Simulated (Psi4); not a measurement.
# HCN (hydrogen cyanide) at TPSSh/cc-pVTZ

What is the vertical ionisation energy of HCN (hydrogen cyanide) at TPSSh/cc-pVTZ? 

Program for the calculation: Psi4 1.11.

1 further run of the same task is left out (set aside as unsound or not needed). Runs told in other sessions of the task aren't counted.

**Measured values to compare with.**

From NIST CCCBDB, for the gas: vertical ionisation energy 13.61 eV; dipole moment 2.98 D.

How close the calculation comes is told below.

## Step 1: The structure to begin with

HCN: 3 atoms, total charge 0, spin state singlet. As SMILES, `C#N`. The coordinates come from a PBE0-D4/def2-TZVP relaxation.

Bond lengths: C1–N2 1.146 Å, C1–H3 1.069 Å. Angles: N2–C1–H3 180.0°.

## Step 2: The energy at TPSSh/cc-pVTZ

The input, run.py:

```python
import psi4

psi4.set_memory(1600000000)
psi4.set_num_threads(1)
psi4.core.set_output_file('chn.out', False)

molecule = psi4.geometry("""
0 1
C     -0.01058247    -0.04610932    -0.01058247
N      0.47621098     2.00499942     0.48225811
H     -0.46562852    -1.95889010    -0.47148667
units au
symmetry c1
""")

psi4.set_options({
    'basis': 'cc-pVTZ',
    'puream': True,
    'e_convergence': 1e-09,
    'd_convergence': 1e-08,
    'scf_type': 'pk',
    'dft_radial_points': 99,
    'dft_spherical_points': 590,
})

result = psi4.energy('tpssh', molecule=molecule)
print('E =', round(result, 9))
```

Started as:

```
python run.py
```

chn.out:

```text
[...]
  Running in c1 symmetry.
[...]
  Nuclear repulsion =   24.044168538358168
[...]
  Multiplicity = 1
[...]
  Nalpha       = 7
  Nbeta        = 7
[...]
    Number of basis functions: 74
[...]
   @RKS iter   1:   -93.31160121464839   -4.16836e-01   7.89844e-03 ADIIS/DIIS
[...]
   @RKS iter  10:   -93.46016920268627   -6.11067e-13   1.15677e-09 DIIS
[...]
    Orbital Energies [Eh]
    ---------------------
    Doubly Occupied:
       1A    -14.271580     2A    -10.164680     3A     -0.903673
       4A     -0.594083     5A     -0.366266     6A     -0.351889
       7A     -0.351889
[...]
  @RKS Final Energy:   -93.46016920268627
   => Energetics <=
    Nuclear Repulsion Energy =             24.0441685383581678
    One-Electron Energy =                -173.1702451859235339
    Two-Electron Energy =                  67.0818315293775527
    DFT Exchange-Correlation Energy =     -11.4159240844984637
    Empirical Dispersion Energy =           0.0000000000000000
    VV10 Nonlocal Energy =                  0.0000000000000000
    Total Energy =                        -93.4601692026862736
[...]
 Multipole Moments:
 ------------------------------------------------------------------------------------
     Multipole            Electronic (a.u.)      Nuclear  (a.u.)        Total (a.u.)
 ------------------------------------------------------------------------------------
 L = 1.  Multiply by 2.5417464519 to convert [e a0] to [Debye]
 Dipole X            :         -0.1154170            0.4862544            0.3708374
 Dipole Y            :          0.3420322           -1.4432382           -1.1012060
 Dipole Z            :          0.0000000           -0.0000000            0.0000000
 Magnitude           :                                                    1.1619704
[...]
```

On the terminal:

```text
E = -93.460169203
```


## Step 3: The doublet cation at the same level

The input, input.dat:

```
memory 1.6 GB

molecule {
  1 2
  C     -0.005600    -0.024400    -0.005600
  N      0.252000     1.061000     0.255200
  H     -0.246400    -1.036600    -0.249500
  symmetry c1
}

set {
  basis                cc-pVTZ
  reference            uks
  puream               true
  e_convergence        1e-09
  d_convergence        1e-08
  scf_type             pk
  dft_radial_points    99
  dft_spherical_points 590
  maxiter              100
}

e, wfn = energy("tpssh", return_wfn=True)
oeprop(wfn, "MULLIKEN_CHARGES", "MAYER_INDICES", "QUADRUPOLE")
print_variables()
```

Started as:

```
psi4 input.dat output.dat -n 1
```

output.dat, cut to the lines that bear on the results:

```text
[...]
  Running in c1 symmetry.
[...]
  Nuclear repulsion =   24.044168574042338
[...]
  Multiplicity = 2
[...]
  Nalpha       = 7
  Nbeta        = 6
[...]
    Number of basis functions: 74
[...]
   @UKS iter   1:   -92.93656249467666   -4.17970e-02   3.52043e-03 ADIIS/DIIS
[...]
   @UKS iter  22:   -92.96080717940670   -1.42109e-14   7.87300e-09 DIIS
[...]
   @S^2 Observed:                7.524346067E-01
[...]
  @UKS Final Energy:   -92.96080717940670
   => Energetics <=
    Nuclear Repulsion Energy =             24.0441685740423381
    One-Electron Energy =                -167.4782001006738028
    Two-Electron Energy =                  61.6031205033894125
    DFT Exchange-Correlation Energy =     -11.1298961561646621
    Empirical Dispersion Energy =           0.0000000000000000
    VV10 Nonlocal Energy =                  0.0000000000000000
    Total Energy =                        -92.9608071794067001
  UHF NO Occupations:
  HONO-2 :    5  A 1.9995518
  HONO-1 :    6  A 1.9993754
[...]
 Multipole Moments:
 ------------------------------------------------------------------------------------
     Multipole            Electronic (a.u.)      Nuclear  (a.u.)        Total (a.u.)
 ------------------------------------------------------------------------------------
 L = 1.  Multiply by 2.5417464519 to convert [e a0] to [Debye]
 Dipole X            :         -0.0435625            0.4862543            0.4426918
 Dipole Y            :          0.1587683           -1.4432382           -1.2844700
 Dipole Z            :         -0.0000000            0.0000000           -0.0000000
 Magnitude           :                                                    1.3586166
 L = 2.  Multiply by 1.3450342976 to convert [e a0^2] to [Debye ang]
 Quadrupole XX       :         -8.3135547            2.5163063           -5.7972485
 Quadrupole XY       :          6.6784935           -7.4761819           -0.7976885
[...]
  Mulliken Charges: (a.u.)
   Center  Symbol    Alpha    Beta     Spin     Total
       1     C     3.01235  2.56884  0.44352  0.41881
       2     N     3.63388  3.06743  0.56645  0.29869
       3     H     0.35377  0.36374 -0.00997  0.28250
   Total alpha =  7.00000, Total beta =  6.00000, Total charge =  1.00000
  Mayer Bond Indices:
  Total Bond Index:
  Irrep: 1 Size: 3 x 3
[...]
```


## Step 4: Summary of results

Level: TPSSh/cc-pVTZ.

| quantity | value |
| --- | --- |
| singlet HCN: total energy | -93.46017 Eh |
| singlet HCN: dipole moment | 2.95 D |
| singlet HCN: HOMO energy | -9.58 eV |
| singlet HCN: LUMO energy | -0.10 eV |
| singlet HCN: HOMO–LUMO gap | 9.48 eV |
| doublet cation: total energy | -92.96081 Eh |
| doublet cation: HOMO energy (highest over α and β) | -19.83 eV |
| doublet cation: LUMO energy (lowest over α and β) | -17.57 eV |
| doublet cation: ⟨S²⟩ | 0.752 |
| vertical ionisation energy (to the doublet cation) | 13.588 eV |

Removing an electron at fixed nuclei costs 13.59 eV (313 kcal/mol). The negative HOMO energy of the first species, 9.58 eV, lies 4.01 eV below that difference. The measured vertical value is 13.61 eV (NIST CCCBDB): this level is 0.02 eV (0.2 %) too low. At TPSSh/cc-pVTZ: The measured dipole moment is 2.98 D (NIST CCCBDB); the computed value is 0.03 D (0.9 %) too low. Mulliken charges (doublet cation) run from +0.28 on H3 to +0.42 on C1.

Timing: of two timed runs behind this (inputs of 3 atoms), the shorter needed 12 s of wall time and the longer 34 s, on one thread of Intel Xeon Platinum 8488C (Sapphire Rapids). The hosts were shared, so the times are rough.
